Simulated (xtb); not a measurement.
xtb input (GFN2-xTB):

```bash
xtb mol.xyz --gfn 2 --ohess tight --chrg -1 --uhf 0
```
mol.xyz:
```
8

C      0.01436596     1.06947165     0.14505263
C      0.73558603    -0.27814725     0.09941362
C     -0.73099903    -0.24711325     0.10122812
H      0.03253263     1.65987783    -0.81614971
H      1.25770140    -0.58117684    -0.83147653
H      1.25205257    -0.52642022     1.01966277
H     -1.28373725    -0.52374046     0.98604628
H     -1.28076394    -0.54864213    -0.78174750
```

Output:

```
           -------------------------------------------------
          |                Calculation Setup                |
           -------------------------------------------------

           -------------------------------------------------
          |                 G F N 2 - x T B                 |
           -------------------------------------------------

        Reference                      10.1021/acs.jctc.8b01176
      * Hamiltonian:
        H0-scaling (s, p, d)           1.850000    2.230000    2.230000
        zeta-weighting                 0.500000
      * Dispersion:
        s8                             2.700000
        a1                             0.520000
        a2                             5.000000
        s9                             5.000000
      * Repulsion:
        kExp                           1.500000    1.000000
        rExp                           1.000000
      * Coulomb:
        alpha                          2.000000
        third order                    shell-resolved
        anisotropic                    true
        a3                             3.000000
        a5                             4.000000
        cn-shift                       1.200000
        cn-exp                         4.000000
        max-rad                        5.000000

          ...................................................
          :                      SETUP                      :
          :.................................................:
          :  # basis functions                  17          :
          :  # atomic orbitals                  17          :
          :  # shells                           11          :
          :  # electrons                        18          :
          :  max. iterations                   250          :
          :  Hamiltonian                  GFN2-xTB          :
          :  restarted?                      false          :
          :  GBSA solvation                  false          :
          :  PC potential                    false          :
          :  electronic temp.          300.0000000     K    :
          :  accuracy                    1.0000000          :
          :  -> integral cutoff          0.2500000E+02      :
          :  -> integral neglect         0.1000000E-07      :
          :  -> SCF convergence          0.1000000E-05 Eh   :
          :  -> wf. convergence          0.1000000E-03 e    :
          :  Broyden damping             0.4000000          :
          :  net charge                         -1          :
          :  unpaired electrons                  0          :
          ...................................................

 iter      E             dE          RMSdq      gap      omega  full diag
   1     -9.0635899 -0.906359E+01  0.409E+00    8.03       0.0  T
   2     -9.1352822 -0.716923E-01  0.291E+00    6.76       1.0  T
   3     -9.1422531 -0.697088E-02  0.160E+00    7.11       1.0  T
   4     -9.1424659 -0.212833E-03  0.319E-01    7.15       1.0  T
   5     -9.1425344 -0.684528E-04  0.790E-02    7.18       1.0  T
   6     -9.1425352 -0.869683E-06  0.327E-02    7.19       1.1  T
[...]
           -------------------------------------------------

      molecular mass/u    :       41.0719115
   center of mass at/Å    :        0.0023873       0.1980147       0.1018383
  moments of inertia/u·Å² :        0.2256935E+02   0.2415517E+02   0.3819413E+02
rotational constants/cm⁻¹ :        0.7469257E+00   0.6978892E+00   0.4413671E+00

 * 5 selected distances

     #   Z          #   Z                                           value/Å
     2   6 C        3   6 C                                       1.5041238 (max)
     2   6 C        5   1 H                                       1.1064853
     2   6 C        6   1 H                                       1.0976775
     3   6 C        7   1 H                                       1.0973413 (min)
     3   6 C        8   1 H                                       1.1065352

 * 2 distinct bonds (by element types)

   Z      Z             #   av. dist./Å        max./Å        min./Å
   1 H    6 C           4     1.1020098     1.1065352     1.0973413
   6 C    6 C           1     1.5041238     1.5041238     1.5041238
Molecule has the following symmetry elements: (sigma)
It seems to be the Cs point group

           -------------------------------------------------
          |               Frequency Printout                |
           -------------------------------------------------
 projected vibrational frequencies (cm⁻¹)
eigval :       -0.00    -0.00     0.00     0.00     0.00     0.00
eigval :      769.73   799.06   853.36   892.57   969.68  1034.39
eigval :     1036.32  1143.80  1209.63  1214.70  1254.43  1488.04
eigval :     1503.55  2403.09  2678.07  2724.35  2833.64  2858.14
 reduced masses (amu)
   1:  8.06   2:  9.98   3:  8.49   4:  9.96   5: 10.43   6:  9.03   7:  1.63   8:  1.90
   9: 10.27  10:  2.50  11:  7.56  12:  4.80  13:  4.86  14:  2.34  15:  5.00  16:  4.00
  17:  9.03  18:  1.85  19:  2.93  20:  1.81  21:  1.82  22:  1.87  23:  1.52  24:  1.59
 IR intensities (km·mol⁻¹)
   1:  1.34   2: 31.19   3:  5.05   4: 12.12   5: 23.25   6: 21.44   7:  0.41   8: 13.62
   9:  8.29  10: 13.47  11:  1.48  12: 31.52  13:  0.97  14:  3.98  15:  1.25  16: 17.74
  17:  2.63  18: 84.72  19: 58.76  20:712.85  21:142.79  22:700.46  23:279.29  24:263.58
 Raman intensities (Ä⁴*amu⁻¹)
   1:  0.00   2:  0.00   3:  0.00   4:  0.00   5:  0.00   6:  0.00   7:  0.00   8:  0.00
   9:  0.00  10:  0.00  11:  0.00  12:  0.00  13:  0.00  14:  0.00  15:  0.00  16:  0.00
  17:  0.00  18:  0.00  19:  0.00  20:  0.00  21:  0.00  22:  0.00  23:  0.00  24:  0.00
 output can be read by thermo (or use thermo option).
 writing <g98.out> molden fake output.
 recommended (thermochemical) frequency scaling factor: 1.0
           -------------------------------------------------
          |             Thermodynamic Functions             |
           -------------------------------------------------

cs  symmetry found (for desy threshold:  0.10E+00) used in thermo

          ...................................................
          :                      SETUP                      :
          :.................................................:
          :  # frequencies                          18      :
          :  # imaginary freq.                       0      :
          :  linear?                             false      :
          :  only rotor calc.                    false      :
          :  symmetry                               cs      :
          :  rotational number                       1      :
          :  scaling factor                  1.0000000      :
          :  rotor cutoff                   50.0000000 cm⁻¹ :
          :  imag. cutoff                  -20.0000000 cm⁻¹ :
          :.................................................:

    mode    ω/cm⁻¹     T·S(HO)/kcal·mol⁻¹    T·S(FR)/kcal·mol⁻¹   T·S(vib)
   ------------------------------------------------------------------------
   ------------------------------------------------------------------------

   temp. (K)  partition function   enthalpy   heat capacity  entropy
                                   cal/mol     cal/K/mol   cal/K/mol   J/K/mol
 298.15  VIB   1.12                  293.886      4.491      1.209
         ROT  0.110E+05              888.752      2.981     21.478
         INT  0.123E+05             1182.639      7.472     22.687
         TR   0.255E+27             1481.254      4.968     37.049
         TOT                        2663.8925    12.4397    59.7360   249.9352

       T/K    H(0)-H(T)+PV         H(T)/Eh          T*S/Eh         G(T)/Eh
   ------------------------------------------------------------------------
    298.15    0.424518E-02    0.672742E-01    0.283825E-01    0.388917E-01
   ------------------------------------------------------------------------

         :::::::::::::::::::::::::::::::::::::::::::::::::::::
         ::                  THERMODYNAMIC                  ::
         :::::::::::::::::::::::::::::::::::::::::::::::::::::
         :: total free energy          -8.981127968271 Eh   ::
         ::.................................................::
         :: total energy               -9.020019683566 Eh   ::
         :: zero point energy           0.063029012623 Eh   ::
         :: G(RRHO) w/o ZPVE           -0.024137297328 Eh   ::
Note: The following floating-point exceptions are signalling: IEEE_DENORMAL
normal termination of xtb
         :: G(RRHO) contrib.            0.038891715295 Eh   ::
         :::::::::::::::::::::::::::::::::::::::::::::::::::::

optimized geometry written to: xtbopt.xyz

           -------------------------------------------------
          | TOTAL ENERGY               -9.020019683566 Eh   |
          | TOTAL ENTHALPY             -8.952745487954 Eh   |
          | TOTAL FREE ENERGY          -8.981127968271 Eh   |
          | GRADIENT NORM               0.000297012101 Eh/α |
          | HOMO-LUMO GAP               7.318588636906 eV   |
           -------------------------------------------------

------------------------------------------------------------------------
------------------------------------------------------------------------
 total:
 SCF:
 ANC optimizer:
 analytical hessian:
```
